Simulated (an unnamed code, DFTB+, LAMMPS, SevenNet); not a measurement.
## α-quartz (SiO2), elastic constant C12

Reference value: 6.99 GPa (measured, 298 K, no zero-point or thermal correction, C14's sign depends on the axes; as tabulated in Xie et al. (2023), arXiv:2212.00284).

Q: What do ionic model matsui1994, Vashishta SiO.1990.vashishta, DFTB Si–O set cp2k-nonscc-sid, SevenNet-0, PBEsol give, and how far is each from the reference?

A: 
```json
[
 {"level (code)": "ionic model matsui1994 (rigid ions, LAMMPS)", "value (GPa)": "16.4", "cell (Å³/atom)": "12.34", "difference (%)": "+135"},
 {"level (code)": "Vashishta SiO.1990.vashishta (LAMMPS)", "value (GPa)": "44.9", "cell (Å³/atom)": "11.91", "difference (%)": "+542"},
 {"level (code)": "DFTB Si–O set cp2k-nonscc-sid (DFTB+)", "value (GPa)": "1.01", "cell (Å³/atom)": "12.29", "difference (%)": "-86"},
 {"level (code)": "SevenNet-0", "value (GPa)": "-0.86", "cell (Å³/atom)": "13.37", "difference (%)": "-112"},
 {"level (code)": "PBEsol (unnamed code)", "value (GPa)": "4.14", "cell (Å³/atom)": "12.84", "difference (%)": "-41"}
]
```

All these levels miss by at least 41 %, so none is called best.

The reference isn't brought to a static lattice, while the calculations are for one, so the differences are not the levels' errors alone.  DFTB Si–O set cp2k-nonscc-sid: this tight-binding set is not self-consistent in the charges. Each level is taken at its own relaxed cell. The unnamed code's density-functional and Hartree–Fock values are scalar-relativistic unless marked +SOC, with PAW data made under PBE.

Empirical potentials (Vashishta SiO.1990.vashishta, ionic model matsui1994) are fitted to chosen data: where that held the value shown, agreement is built in, and what lay outside the fit can be far off. Machine-learned potentials (SevenNet-0) are trained on DFT data: a solid inside that data is no test of them.

Differences are worked out from the printed values.

The unnamed code is a program for electronic structure.
